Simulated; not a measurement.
**Question.** RbAu (CsCl type, Pm-3m) is relaxed with the unnamed program at the PBE level (PAW). What lattice parameters of the conventional cell result?

**Answer.** a = 4.194 Å.

Measured, for comparison: gap (eV) 2.50 [room temperature; as given in M. J. van Setten, M. Giantomassi, X. Gonze et al., Physical review. B. (2017), arXiv:1709.07349] against 0.40 (no spin–orbit coupling). The calculation is for a static lattice.

The workflow started from an entry of the Crystallography Open Database (COD, 293 K). Its standing as an ambient phase is unchecked. The PBE relaxation kept the symmetry of its start; whether a distortion lowers the energy is not shown. Scalar-relativistic: spin–orbit coupling is off unless named, which matters more the heavier the elements.

Potentials: the later of the program's two PAW sets.
